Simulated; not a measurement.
According to DFT-LDA with PAW potentials, Ru in the hcp (Mg type) structure (P6_3/mmc) relaxes to a = 2.675 Å, c = 4.226 Å. Ru has 12 nearest neighbours from 2.62 Å (anticuboctahedral).

Electronic character: metallic (no gap).

Measured, for comparison: V (Å³/atom) 13.45 [static lattice; 0 K; as given in K. Lejaeghere, V. Van Speybroeck, G. Van Oost et al., Critical reviews in solid state and materials sciences (2013), arXiv:1204.2733] against 13.09. The calculation is for a static lattice.

Symmetry was held in the LDA relaxation. The run is not spin-polarised. Axis ratios of metals converge slowly with the k-mesh, so a and c are less sure than the volume. Scalar-relativistic: spin–orbit coupling is off unless named, which matters more the heavier the elements.

Potentials: the later of the program's two PAW sets.
